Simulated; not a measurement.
# CH+ (singlet): correlated methods under varied settings at distance C1–H2 = 1.574 Å

What do other methods and options give for CH+ (singlet) at this geometry, and how long do they take?

Method: the settings change from run to run; program: unnamed code, Gaussian basis.

18 further runs of the same task are left out: 12 that didn't finish, 6 set aside as unsound or not needed.

**1. The geometry**

The geometry derives from a PBE0/def2-TZVP stationary point (not a proven minimum). One bond is set to the value named and the two fragments are kept rigid.

2 atoms, charge 1, spin multiplicity 1.

Atoms are counted from 1 here; the program's logs count them from 0.

No contacts short enough for the rule that draws bonds.

**2. CCSD on RHF/def2-SVPD**

in.yaml

```yaml
crystal:
  periodic: [false, false, false]
  atoms:
    - {symbol: C, position_ang: [0.000000, 0.000000, 0.000000]}
    - {symbol: H, position_ang: [0.000000, 0.000000, 1.574000]}
basis:
  gaussian: {orbitals: def2-SVPD}
total_charge: 1
magnetization: {spin_polarized: false}
correlation: {method: ccsd, electrons: outside_noble_gas}
output: {forces: true}
```

Started as:

```console
$ dft run in.yaml --threads 1 --pin off --events-out ev --progress --plain --max-ram 2393MiB
```

The log of the run, cut to the lines that bear on the results:

```text
Functional definition: HF
  name "HF"
  cite "Fock, Z. Phys. 61, 126 (1930) doi:10.1007/BF01340294"
  parent pbe
[...]
283 factors; integrals over basis functions are off by at most 1.7e-3 eV
[...]
mean field -1028.55954724 eV, -37.7988661784 hartree, gradient 2.5e-6 eV, S^2 0.000000; 0 other end points of the search recorded, 0 dependent functions left out; unrestricted orbitals would lower it
1 core orbitals not correlated: weight in the atoms' cores, before any rotation towards them, 1.000 or more for the frozen orbitals, at most 0.000 for the correlated occupied ones
reference -1028.55954724 eV, -37.7988661784 hartree; 2, 2 occupied and 25, 25 virtual orbitals, 283 factors
second order -2.12064440 eV of doubles, -0.00000000 eV of singles
cycle   1  -2.67999065 eV  change   -5.6e-1 eV  update   7.3e-2
[...]
cycle  11  -3.12033038 eV  change   -2.2e-7 eV  update   1.1e-6
[...]
Total energy: -1031.67987762 eV, -37.9135362049 hartree
Atom 0 at     0.000000     0.000000     0.000000 Å, force     0.000000     0.000000     3.895652 eV/Å
Atom 1 at     0.000000     0.000000     1.574000 Å, force     0.000000    -0.000000    -3.895652 eV/Å
Dipole moment:    -0.000000    -0.000000     0.265745 e Å
```

Wall time 0.12 s (1 thread of AMD EPYC 9R45, shared host).

From the report: correlation -3.1203 eV; T1 0.021; largest double amplitude 0.13.

**3. BCCD on RHF/cc-pVQZ**

in.yaml

```yaml
crystal:
  periodic: [false, false, false]
  atoms:
    - {symbol: C, position_ang: [0.000000, 0.000000, 0.000000]}
    - {symbol: H, position_ang: [0.000000, 0.000000, 1.574000]}
basis:
  gaussian: {orbitals: cc-pVQZ}
total_charge: 1
magnetization: {spin_polarized: false}
correlation: {method: bccd, electrons: outside_noble_gas}
output: {forces: true}
```

Launched as before.

The log of the run, cut to the lines that bear on the results:

```text
Functional definition: HF
  name "HF"
  cite "Fock, Z. Phys. 61, 126 (1930) doi:10.1007/BF01340294"
  parent pbe
[...]
494 factors; integrals over basis functions are off by at most 9.4e-4 eV
[...]
mean field -1029.92744265 eV, -37.8491354074 hartree, gradient 1.3e-6 eV, S^2 0.000000; 0 other end points of the search recorded, 0 dependent functions left out; unrestricted orbitals would lower it
1 core orbitals not correlated: weight in the atoms' cores, before any rotation towards them, 1.000 or more for the frozen orbitals, at most 0.000 for the correlated occupied ones
reference -1029.92744265 eV, -37.8491354074 hartree; 2, 2 occupied and 82, 82 virtual orbitals, 494 factors
second order -2.66318810 eV of doubles, -0.00000000 eV of singles
cycle   1  -3.15364784 eV  change   -4.9e-1 eV  update   6.8e-2
[...]
cycle  11  -3.54549307 eV  change   -2.0e-6 eV  update   1.4e-6
[...]
Total energy: -1033.47293571 eV, -37.9794298744 hartree
Atom 0 at     0.000000     0.000000     0.000000 Å, force     0.000000    -0.000000     3.909543 eV/Å
Atom 1 at     0.000000     0.000000     1.574000 Å, force    -0.000000     0.000000    -3.909543 eV/Å
Dipole moment:    -0.000000    -0.000000     0.274791 e Å
```

It took 1.9 s on 1 thread of AMD EPYC 9R45, shared host; peak memory 0.35 GiB.

From the report: correlation -3.5455 eV; largest double amplitude 0.13.

**4. HF/6-31++G****

in.yaml

```yaml
crystal:
  periodic: [false, false, false]
  atoms:
    - {symbol: C, position_ang: [0.000000, 0.000000, 0.000000]}
    - {symbol: H, position_ang: [0.000000, 0.000000, 1.574000]}
basis:
  gaussian: {orbitals: "6-31++G**"}
total_charge: 1
magnetization: {spin_polarized: true, initial_magnetization: 0}
hamiltonian: {xc: hf}
output: {forces: true, orbitals: {seedname: orbitals}}
```

The command is unchanged.

The log of the run, cut to the lines that bear on the results:

```text
Functional definition: HF
  name "HF"
  cite "Fock, Z. Phys. 61, 126 (1930) doi:10.1007/BF01340294"
  parent pbe
[...]
225 factors; integrals over basis functions are off by at most 1.0e-3 eV
[...]
mean field -1029.81938776 eV, -37.8451644637 hartree, gradient 2.1e-5 eV, S^2 0.534557; 5 other end points of the search recorded, 0 dependent functions left out
[...]
reference -1029.81938776 eV, -37.8451644637 hartree; 3, 3 occupied and 22, 22 virtual orbitals, 225 factors
Total energy: -1029.81938776 eV, -37.8451644637 hartree
Atom 0 at     0.000000     0.000000     0.000000 Å, force    -0.000001     0.000000     4.870000 eV/Å
Atom 1 at     0.000000     0.000000     1.574000 Å, force     0.000001     0.000000    -4.870000 eV/Å
Dipole moment:     0.000000     0.000000     0.371872 e Å
```

Run time: 0.09 s. Hardware: 1 thread of AMD EPYC 9R45, shared host.

From the report: ⟨S²⟩ of the determinant 0.535 (pure singlet: 0.00). The determinant is far from a pure spin state, so its energy mixes those of several spin states (harmless only where they are near-degenerate, as at dissociation).

**5. MP2 on RHF/6-31G***

in.yaml

```yaml
crystal:
  periodic: [false, false, false]
  atoms:
    - {symbol: C, position_ang: [0.000000, 0.000000, 0.000000]}
    - {symbol: H, position_ang: [0.000000, 0.000000, 1.574000]}
basis:
  gaussian: {orbitals: "6-31G*"}
total_charge: 1
magnetization: {spin_polarized: false}
correlation: {method: mp2, electrons: outside_noble_gas}
scf: {lower_state_search: off}
```

Same command.

The log of the run, cut to the lines that bear on the results:

```text
Functional definition: HF
  name "HF"
  cite "Fock, Z. Phys. 61, 126 (1930) doi:10.1007/BF01340294"
  parent pbe
[...]
174 factors; integrals over basis functions are off by at most 1.0e-3 eV
[...]
mean field -1029.44226289 eV, -37.8313053800 hartree, gradient 3.0e-6 eV, S^2 0.000000; 0 other end points of the search recorded, 0 dependent functions left out
1 core orbitals not correlated: weight in the atoms' cores, before any rotation towards them, 1.000 or more for the frozen orbitals, at most 0.000 for the correlated occupied ones
reference -1029.44226289 eV, -37.8313053800 hartree; 2, 2 occupied and 14, 14 virtual orbitals, 174 factors
second order -2.07157450 eV of doubles, -0.00000000 eV of singles
Total energy: -1031.51383739 eV, -37.9074343389 hartree
Checks for a lower state left out: stability, starts, cluster_reference, orbital_swaps, neighbouring_geometries, increment
```

It took 0.06 s on 1 thread of AMD EPYC 9R45, shared host.

**6. CCSD on RHF/def2-SVP**

in.yaml

```yaml
crystal:
  periodic: [false, false, false]
  atoms:
    - {symbol: C, position_ang: [0.000000, 0.000000, 0.000000]}
    - {symbol: H, position_ang: [0.000000, 0.000000, 1.574000]}
basis:
  gaussian: {orbitals: def2-SVP}
total_charge: 1
magnetization: {spin_polarized: false}
correlation: {method: ccsd, electrons: all}
accuracy: high
```

The command is unchanged.

The log of the run, cut to the lines that bear on the results:

```text
Functional definition: HF
  name "HF"
  cite "Fock, Z. Phys. 61, 126 (1930) doi:10.1007/BF01340294"
  parent pbe
[...]
345 factors; integrals over basis functions are off by at most 2.8e-9 eV
[...]
mean field -1028.48566258 eV, -37.7961509673 hartree, gradient 1.6e-8 eV, S^2 0.000000; 0 other end points of the search recorded, 0 dependent functions left out; unrestricted orbitals would lower it
reference -1028.48566258 eV, -37.7961509673 hartree; 3, 3 occupied and 16, 16 virtual orbitals, 345 factors
second order -2.10714310 eV of doubles, -0.00000000 eV of singles
cycle   1  -2.65371998 eV  change   -5.5e-1 eV  update   7.3e-2
[...]
cycle  23  -3.09132314 eV  change  -3.1e-10 eV  update  8.5e-11
Total energy: -1031.57698572 eV, -37.9097549972 hartree
```

Wall time 0.09 s (1 thread of AMD EPYC 9R45, shared host).

From the report: correlation -3.0913 eV; T1 0.017; largest double amplitude 0.14.

**7. CCSDT(Q)/B/cc-pVTZ-DK**

in.yaml

```yaml
crystal:
  periodic: [false, false, false]
  atoms:
    - {symbol: C, position_ang: [0.000000, 0.000000, 0.000000]}
    - {symbol: H, position_ang: [0.000000, 0.000000, 1.574000]}
basis:
  gaussian: {orbitals: cc-pVTZ-DK}
total_charge: 1
magnetization: {spin_polarized: true, initial_magnetization: 0}
hamiltonian: {xc: {name: B3LYP}}
correlation: {method: ccsdt_q_b, electrons: outside_noble_gas}
scf: {lower_state_search: full}
```

The command is unchanged.

The log of the run, cut to the lines that bear on the results:

```text
Functional definition: B3LYP
  name "B3LYP"
  cite "Stephens, Devlin, Chabalowski & Frisch, J. Phys. Chem. 98, 11623 (1994) doi:10.1021/j100096a001"
  cite "Becke, Phys. Rev. A 38, 3098 (1988) doi:10.1103/PhysRevA.38.3098"
  cite "Lee, Yang & Parr, Phys. Rev. B 37, 785 (1988) doi:10.1103/PhysRevB.37.785"
  cite "Vosko, Wilk & Nusair, Can. J. Phys. 58, 1200 (1980) doi:10.1139/p80-159"
[...]
489 factors; integrals over basis functions are off by at most 2.4e-7 eV
[...]
mean field -1035.77555817 eV, -38.0640496890 hartree, gradient 4.4e-6 eV, S^2 0.307179; 7 other end points of the search recorded, 0 dependent functions left out
1 core orbitals not correlated: weight in the atoms' cores, before any rotation towards them, 1.000 or more for the frozen orbitals, at most 0.000 for the correlated occupied ones
reference -1030.29974000 eV, -37.8628170829 hartree; 2, 2 occupied and 41, 41 virtual orbitals, 489 factors
second order -2.38617958 eV of doubles, -0.12832428 eV of singles
cycle   1  -2.93416733 eV  change   -4.2e-1 eV  update   6.4e-2
[...]
cycle  24  -3.49213681 eV  change    1.7e-7 eV  update   7.7e-8
perturbative correction -0.00395488 eV, -0.0001453393 hartree
Total energy: -1033.79583169 eV, -37.9912960827 hartree
Relativity: scalar
```

Run time: 3.2 s. Hardware: 1 thread of AMD EPYC 9R45, shared host.

From the report: ⟨S²⟩ of the determinant 0.307 (pure singlet: 0.00); correlation -3.4961 eV; T1 0.134; largest double amplitude 0.14. The orbitals are Kohn-Sham ones, so correlation energy and T1 don't compare with those on Hartree-Fock orbitals.

**8. CISD/pcseg-2**

in.yaml

```yaml
crystal:
  periodic: [false, false, false]
  atoms:
    - {symbol: C, position_ang: [0.000000, 0.000000, 0.000000]}
    - {symbol: H, position_ang: [0.000000, 0.000000, 1.574000]}
basis:
  gaussian: {orbitals: pcseg-2}
total_charge: 1
correlation: {active_space: {ras: {orbitals: [2, 0, 41], electrons: 4, max_holes: 2, max_particles: 2}, fixed_orbitals: true}}
output: {forces: true}
```

Launched as before.

The log of the run:

```text
Functional definition: HF
  name "HF"
  cite "Fock, Z. Phys. 61, 126 (1930) doi:10.1007/BF01340294"
  parent pbe
  exchange = exact_x
  correlation = 0
249 factors; integrals over basis functions are off by at most 1.7e-3 eV
mean field evaluation 1: about -1029.5823 eV, gradient 6.2e0 eV
mean field evaluation 2: about -1029.5802 eV, gradient 6.2e0 eV
mean field evaluation 4: about -1029.8191 eV, gradient 5.0e-1 eV
mean field evaluation 8: about -1029.8209 eV, gradient 3.1e-4 eV
mean field -1029.82086494 eV, -37.8452187491 hartree, gradient 3.0e-6 eV, S^2 0.000000; 0 other end points of the search recorded, 0 dependent functions left out
reference -1029.82086494 eV, -37.8452187491 hartree; 3, 3 occupied and 41, 41 virtual orbitals, 249 factors
state -1033.06989235 eV, -37.9646183038 hartree
the calculation of the forces begins
Total energy: -1033.06989235 eV, -37.9646183038 hartree
Atom 0 at     0.000000     0.000000     0.000000 Å, force    -0.000000    -0.000000     4.055029 eV/Å
Atom 1 at     0.000000     0.000000     1.574000 Å, force     0.000000     0.000000    -4.055029 eV/Å
Dipole moment:    -0.000000     0.000000     0.280733 e Å
```

Wall time 0.48 s (1 thread of AMD EPYC 9R45, shared host).

From the report: 2,553 determinants.

**9. CCSDT(Q)/6-31++G****

in.yaml

```yaml
crystal:
  periodic: [false, false, false]
  atoms:
    - {symbol: C, position_ang: [0.000000, 0.000000, 0.000000]}
    - {symbol: H, position_ang: [0.000000, 0.000000, 1.574000]}
basis:
  gaussian: {orbitals: "6-31++G**"}
total_charge: 1
magnetization: {spin_polarized: false}
hamiltonian: {xc: {name: PBE}}
correlation: {method: ccsdt_q, electrons: outside_noble_gas}
```

The command is unchanged.

The log of the run, cut to the lines that bear on the results:

```text
Functional definition: PBE
  name "PBE"
  cite "Perdew, Burke & Ernzerhof, Phys. Rev. Lett. 77, 3865 (1996) doi:10.1103/PhysRevLett.77.3865"
  parent pbe
[...]
392 factors; integrals over basis functions are off by at most 1.1e-7 eV
[...]
mean field -1033.40104695 eV, -37.9767880111 hartree, gradient 2.5e-6 eV, S^2 0.000000; 0 other end points of the search recorded, 0 dependent functions left out; unrestricted orbitals would lower it
1 core orbitals not correlated: weight in the atoms' cores, before any rotation towards them, 1.000 or more for the frozen orbitals, at most 0.000 for the correlated occupied ones
reference -1029.35422203 eV, -37.8280699381 hartree; 2, 2 occupied and 22, 22 virtual orbitals, 392 factors
second order -2.27851949 eV of doubles, -0.13612950 eV of singles
cycle   1  -2.89173718 eV  change   -4.8e-1 eV  update   7.0e-2
[...]
cycle  13  -3.34183607 eV  change   -4.7e-8 eV  update   2.0e-7
perturbative correction -0.00322198 eV, -0.0001184054 hartree
Total energy: -1032.69928007 eV, -37.9509985540 hartree
```

Wall time 0.27 s (1 thread of AMD EPYC 9R45, shared host).

From the report: correlation -3.3451 eV; T1 0.014; largest double amplitude 0.13. The orbitals are Kohn-Sham ones, so correlation energy and T1 don't compare with those on Hartree-Fock orbitals.

**10. CCSD on UHF/STO-3G**

in.yaml

```yaml
crystal:
  periodic: [false, false, false]
  atoms:
    - {symbol: C, position_ang: [0.000000, 0.000000, 0.000000]}
    - {symbol: H, position_ang: [0.000000, 0.000000, 1.574000]}
basis:
  gaussian: {orbitals: STO-3G}
total_charge: 1
magnetization: {spin_polarized: true, initial_magnetization: 0}
correlation: {method: ccsd, electrons: outside_noble_gas}
```

Same command.

The log of the run, cut to the lines that bear on the results:

```text
Functional definition: HF
  name "HF"
  cite "Fock, Z. Phys. 61, 126 (1930) doi:10.1007/BF01340294"
  parent pbe
[...]
71 factors; integrals over basis functions are off by at most 4.0e-6 eV
[...]
mean field -1017.91206320 eV, -37.4075783569 hartree, gradient 3.6e-7 eV, S^2 0.490307; 10 other end points of the search recorded, 0 dependent functions left out
determinant -1017.91206320 eV, -37.4075783569 hartree, with singles and doubles -1019.77693682 eV, -37.4761111986 hartree
determinant -1017.39234353 eV, -37.3884790115 hartree, with singles and doubles -1018.49282843 eV, -37.4289210855 hartree
determinant -1017.69036597 eV, -37.3994311341 hartree, with singles and doubles -1019.91096133 eV, -37.4810365085 hartree
determinant -1017.69036428 eV, -37.3994310720 hartree, with singles and doubles -1019.91202682 eV, -37.4810756644 hartree
1 core orbitals not correlated: weight in the atoms' cores, before any rotation towards them, 1.000 or more for the frozen orbitals, at most 0.000 for the correlated occupied ones
reference -1017.91206320 eV, -37.4075783569 hartree; 2, 2 occupied and 3, 3 virtual orbitals, 71 factors
second order -0.91031143 eV of doubles, -0.00000000 eV of singles
cycle   1  -1.86971072 eV  change   -4.8e-3 eV  update   1.3e-2
[...]
cycle  14  -2.00418753 eV  change   -2.0e-7 eV  update   5.7e-7
Total energy: -1019.91625073 eV, -37.4812308903 hartree
```

Run time: 0.15 s. Hardware: 1 thread of AMD EPYC 9R45, shared host.

From the report: ⟨S²⟩ of the determinant 0.490 (pure singlet: 0.00); correlation -2.0042 eV; T1 0.197; largest double amplitude 0.21.

**11. All runs side by side**

Where basis and cores are those of an earlier FCI/cc-pVQZ run (-1033.5783 eV), and the state is the same kind, the miss against it is given.

```
                                    level         correlated  functions  energy (eV)  from FCI (meV)    time
                    CCSD on RHF/def2-SVPD  outside noble gas         28   -1031.6799                  0.12 s
                      BCCD on RHF/cc-pVQZ  outside noble gas         85   -1033.4729           105.3   1.9 s
                             HF/6-31++G**                            25   -1029.8194                  0.09 s
                        MP2 on RHF/6-31G*  outside noble gas         17   -1031.5138                  0.06 s
                     CCSD on RHF/def2-SVP                all         19   -1031.5770                  0.09 s
CCSDT(Q)/B/cc-pVTZ-DK (on B3LYP orbitals)  outside noble gas         44   -1033.7958                   3.2 s
                             CISD/pcseg-2            valence         44   -1033.0699                  0.48 s
     CCSDT(Q)/6-31++G** (on PBE orbitals)  outside noble gas         25   -1032.6993                  0.27 s
                       CCSD on UHF/STO-3G  outside noble gas          6   -1019.9163                  0.15 s
```

**12. Summary of results**

| quantity | value |
| --- | --- |
| runs | 9 |
| quickest | MP2 on RHF/6-31G*, 0.06 s |
| slowest | CCSDT(Q)/B/cc-pVTZ-DK (on B3LYP orbitals), 3.2 s |

In words: Total energies in different bases, with other cores or another treatment of relativity can't be set against each other. CCSDT(Q)/B/cc-pVTZ-DK (on B3LYP orbitals) took 54 times as long as MP2 on RHF/6-31G*; the jobs differ in more than the method.
